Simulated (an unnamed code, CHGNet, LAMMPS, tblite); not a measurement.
## Enthalpy of formation of zinc-blende ZnS: levels of theory against measurement

Reference value: -1.07 eV/atom (measured, 298 K, not corrected to a static lattice; as tabulated in Zhang et al. (2018), doi:10.1038/s41524-018-0065-z).

```json
[
 {"level (code)": "Stillinger–Weber CdTeZnSeHgS0.sw (LAMMPS)", "value (eV/atom)": "-1.117"},
 {"level (code)": "GFN2-xTB (tblite)", "value (eV/atom)": "-1.188 ± 0.02"},
 {"level (code)": "CHGNet-r²SCAN", "value (eV/atom)": "-0.970"},
 {"level (code)": "LDA (unnamed code)", "value (eV/atom)": "[?]"},
 {"level (code)": "PBE (unnamed code)", "value (eV/atom)": "-0.823"},
 {"level (code)": "PBE-D3(BJ) (unnamed code)", "value (eV/atom)": "-0.824"},
 {"level (code)": "r²SCAN+rVV10 (unnamed code)", "value (eV/atom)": "-0.973"}
]
```

### Question
What belongs in the gaps?

### Answer

- LDA (unnamed code), value (eV/atom): -0.845

Differences against the reference: Stillinger–Weber CdTeZnSeHgS0.sw -0.047 eV/atom, GFN2-xTB -0.118 eV/atom, CHGNet-r²SCAN +0.100 eV/atom, LDA +0.225 eV/atom, PBE +0.247 eV/atom, PBE-D3(BJ) +0.246 eV/atom, r²SCAN+rVV10 +0.097 eV/atom.

Leaving aside Stillinger–Weber CdTeZnSeHgS0.sw (doubt noted below): Once the reference is moved by up to 0.030 eV/atom (a margin picked here for doubts on the reference and the settings, and for temperature and zero-point motion) and values within 0.010 eV/atom count as equal, the nearest can be r²SCAN+rVV10 (+0.097 eV/atom), CHGNet-r²SCAN (+0.100 eV/atom) or GFN2-xTB (-0.118 eV/atom). By the same margin the farthest can be PBE (+0.247 eV/atom) or PBE-D3(BJ) (+0.246 eV/atom). Every level but Stillinger–Weber misses the reference by more than 0.05 eV/atom.

The measured value isn't corrected to a static lattice, so vibrations enter the comparison.  A ± on a computed value is a rough bar: the spread of its extrapolation, a floor set from checks against published values, or a statistical error. Stillinger–Weber CdTeZnSeHgS0.sw: the potential file covers more elements than this solid holds. GFN2-xTB: the method was fitted mainly to molecules, and its relaxed cell of the reference metal Zn lies far from the real one, so a small difference here may be luck. GFN2-xTB: the run uses a supercell at the zone centre in place of a k mesh. Each level is taken at its own relaxed cell. The unnamed code's density-functional and Hartree–Fock values are scalar-relativistic unless marked +SOC, with PAW data made under PBE.

Empirical potentials (Stillinger–Weber CdTeZnSeHgS0.sw) are fitted to chosen data: where that held the value shown, agreement is built in, and what lay outside the fit can be far off. Machine-learned potentials (CHGNet-r²SCAN) are trained on DFT data: a solid inside that data is no test of them.

Differences are worked out from the printed values.
